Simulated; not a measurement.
We consider chalcopyrite CdSnAs2, described by rVV10 (PAW).

Settings: plane-wave cutoff 520 eV, 8×8×8 k mesh, Fermi–Dirac smearing 0.01 eV, scalar-relativistic PAW data made under PBE.

Cell (relaxed at this level):

```
CELL_PARAMETERS angstrom
     -3.11941     3.11941     6.13108
      3.11941    -3.11941     6.13108
      3.11941     3.11941    -6.13108
ATOMIC_POSITIONS crystal
  Cd 0.00000 0.00000 0.00000
  Cd 0.75000 0.25000 0.50000
  Sn 0.50000 0.50000 0.00000
  Sn 0.25000 0.75000 0.50000
  As 0.87500 0.87306 0.49806
  As 0.12694 0.62500 0.00194
  As 0.37500 0.37694 0.50194
  As 0.62306 0.12500 0.99806
```

**Question.** What does this level give for the bulk modulus, band gap, smallest direct gap on the k points sampled and pressure derivative B′ of the bulk modulus?

**Answer.** 
bulk modulus: 47.1 GPa
band gap: 0.07 eV
smallest direct gap on the k points sampled: 0.10 eV
pressure derivative B′ of the bulk modulus: 4.7

Measured, for comparison: band gap 0.26 eV (temperature not stated, not corrected to a static lattice, direct or pseudo-direct at Γ; as tabulated in Ghosh et al. (2024), arXiv:2401.16805).

Note: the relaxation could not lower the start's symmetry, so the cell can be a saddle point above a distorted one; the bulk modulus comes from volumes at which shape and atoms were relaxed.

The computed gap is indirect, with the valence-band maximum slightly off Γ and the conduction-band minimum at Γ. This suggests that the s-like conduction band has dropped below the top of the As p bands (inverted order), in which case the gap is not the counterpart of the measured one and its size says little about how far the s-like band is misplaced.

Spin–orbit coupling is not included; it can close the smallest gap of 0.07 eV.

It cost roughly 28 core-minutes of CPU time.

The program is a code for electronic structure.
